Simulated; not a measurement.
**C₄H₉N: one species, many methods**

Aim: compute C₄H₉N with functionals from several rungs and with coupled cluster, and see how far each lands from CCSD(T) at the basis-set limit for the atomisation energy.

Program: an electronic-structure code, Gaussian basis. Level of theory: functionals in def2-TZVPP, the program's frozen cores in correlated methods. These are calculated values, not measurements.

Plan: LDA (SPW92), PBE-D4, revPBE-D4, BLYP-D4, r2SCAN-D4, B97M-V, PBE0-D4, B3LYP-D4, r2SCANh-D4, r2SCAN0-D4, HSE06-D4, BHLYP-D4, CAM-B3LYP-D4, LC-ωPBE, ωB97X-V, ωB97M-V, B2PLYP, PBE-QIDH; CCSD(T)/def2-SVP; CCSD(T)/def2-TZVPP; MP2/def2-QZVPP; extrapolation to the limit; RPA on PBE.

## Step 1: Structure used throughout

An earlier PBE0-D4 in a triple-zeta def2 set relaxation fixed the geometry.

SMILES `NC1CCC1`, 14 atoms, charge 0, spin multiplicity 1.

Atoms are counted from 1 here; the program's logs count them from 0.

Bond lengths: N1–C2 1.446 Å, N1–H6 1.014 Å, N1–H7 1.014 Å, C2–C3 1.537 Å, C2–C5 1.537 Å, C2–H8 1.101 Å, C3–C4 1.540 Å, C3–H9 1.092 Å, C3–H10 1.093 Å, C4–C5 1.540 Å, C4–H11 1.092 Å, C4–H12 1.090 Å, C5–H13 1.092 Å, C5–H14 1.093 Å. Angles: C2–N1–H6 110.4°, C2–N1–H7 110.4°, H6–N1–H7 106.6°, N1–C2–C3 116.8°, N1–C2–C5 116.8°, N1–C2–H8 113.8°, C3–C2–C5 88.2°, C3–C2–H8 109.2°, C5–C2–H8 109.2°, C2–C3–C4 88.2°, C2–C3–H9 118.3°, C2–C3–H10 109.5°, C4–C3–H9 118.6°, C4–C3–H10 111.2°, H9–C3–H10 109.4°, C3–C4–C5 88.0°, C3–C4–H11 111.8°, C3–C4–H12 117.8° and more.

## Step 2: LDA

This LDA is Slater exchange with PW92 correlation.

in.yaml reads:

```yaml
crystal:
  periodic: [false, false, false]
  atoms:
    - {symbol: N, position_ang: [-1.210199, 0.380295, 1.440167]}
    - {symbol: C, position_ang: [-0.596989, -0.220509, 0.276198]}
    - {symbol: C, position_ang: [0.881946, -0.621373, 0.400377]}
    - {symbol: C, position_ang: [1.094662, -0.097361, -1.032435]}
    - {symbol: C, position_ang: [-0.194180, 0.729183, -0.863613]}
    - {symbol: H, position_ang: [-2.139298, 0.718100, 1.215307]}
    - {symbol: H, position_ang: [-1.322002, -0.308398, 2.175762]}
    - {symbol: H, position_ang: [-1.167082, -1.065472, -0.141280]}
    - {symbol: H, position_ang: [1.119610, -1.664673, 0.615867]}
    - {symbol: H, position_ang: [1.373396, 0.021766, 1.134174]}
    - {symbol: H, position_ang: [0.973900, -0.888687, -1.775144]}
    - {symbol: H, position_ang: [2.018985, 0.440308, -1.244887]}
    - {symbol: H, position_ang: [-0.866895, 0.828429, -1.717428]}
    - {symbol: H, position_ang: [0.021048, 1.718993, -0.454266]}
basis:
  gaussian: {orbitals: def2-TZVPP}
hamiltonian: {xc: lda}
output: {orbitals: {seedname: orbitals}}
```

Launch:

```console
$ dft run in.yaml --threads 4 --pin off --events-out ev --progress --plain --max-ram 10444MiB
```

Further steps of the session: PBE-D4 (GGA); revPBE-D4 (GGA); BLYP-D4 (GGA); r2SCAN-D4 (meta-GGA); B97M-V (meta-GGA); PBE0-D4 (hybrid); B3LYP-D4 (hybrid); r2SCANh-D4 (hybrid); r2SCAN0-D4 (hybrid); HSE06-D4 (hybrid); BHLYP-D4 (hybrid); CAM-B3LYP-D4 (range-separated); LC-ωPBE (range-separated); ωB97X-V (range-separated); ωB97M-V (range-separated); B2PLYP (double hybrid); PBE-QIDH (double hybrid); CCSD(T) in def2-SVP; CCSD(T) in def2-TZVPP; MP2 in def2-QZVPP; RPA on PBE orbitals.

Q: Predict the results of all the runs planned. Wanted: atomisation energy, CCSD(T)/CBS; farthest beyond LDA; mean size of error, GGA; mean size of error, meta-GGA; mean size of error, hybrid; mean size of error, range-separated; mean size of error, double hybrid; gap, smallest and largest; T1 diagnostic.

As calculated:

| quantity | value |
| --- | --- |
| atomisation energy, CCSD(T)/CBS | 5513.9 kJ/mol |
| functionals within 27.6 kJ/mol (0.5 %) | revPBE-D4, BLYP-D4, r2SCAN-D4, B97M-V, B3LYP-D4, r2SCANh-D4, LC-ωPBE, ωB97X-V, ωB97M-V, PBE-QIDH |
| farthest beyond LDA | PBE-D4 (+138.5 kJ/mol) |
| mean size of error, GGA | 53.3 kJ/mol |
| mean size of error, meta-GGA | 6.7 kJ/mol |
| mean size of error, hybrid | 55.9 kJ/mol |
| mean size of error, range-separated | 27.0 kJ/mol |
| mean size of error, double hybrid | 24.6 kJ/mol |
| gap, smallest and largest | 5.50 eV (BLYP-D4), 12.79 eV (LC-ωPBE) |
| T1 diagnostic | 0.0087 |
| triples share of the correlation energy | 3.9 % |

LDA overbinds by 807.5 kJ/mol (15 %). PBE-D4 is off by +138.5 kJ/mol. Double hybrids carry the basis error of their MP2 part in triple zeta, and no dispersion term here, so their miss is partly the set-up's. The rungs meta-GGA, double hybrid, range-separated miss on average by less than the doubt on the reference (27.6 kJ/mol), so they tie. The reference freezes the cores and leaves out relativity and excitations past (T), so misses under about 27.6 kJ/mol can't be ranked. Hartree-Fock recovers 73 % of the binding; the rest is correlation. CCSD(T) in def2-SVP is off by -235.8 kJ/mol, which most functionals beat. Orbital gaps span 5.5 to 12.8 eV; exact exchange widens them. Against the measured enthalpy of formation, CCSD(T)/CBS is off by +13.5 kJ/mol and PBE-D4 by -125.0 kJ/mol. Left out at every level are anharmonicity, which would lower the calculated values a little, and the spin-orbit lowering of the C atoms, which would raise them a little; core-valence correlation, missing in the reference, would lower it.

**Sources of the measured values.**

CRC Handbook of Chemistry and Physics reports, for the gas of C4H9N at 298.15 K: enthalpy of formation 41.2 kJ/mol.

Timing: 23 of the runs behind this (inputs of 14 atoms) needed 1.4 s to 3.5 min of wall time each (median 4.9 s), on 4 threads of Arm Neoverse V1. Of these: BLYP-D4/def2-TZVPP single point, 2.4 s; LC-wPBE/def2-TZVPP single point, 2.8 s; r2SCAN0-D4/def2-TZVPP single point, 4.6 s; r2SCAN-D4/def2-TZVPP single point, 5.5 s; wB97M-V/def2-TZVPP single point, 12 s; CCSD(T)/def2-TZVPP single point, 3.5 min. The times give a sense of scale, and aren't a controlled comparison. The hosts were shared with other jobs. The program was a development build.
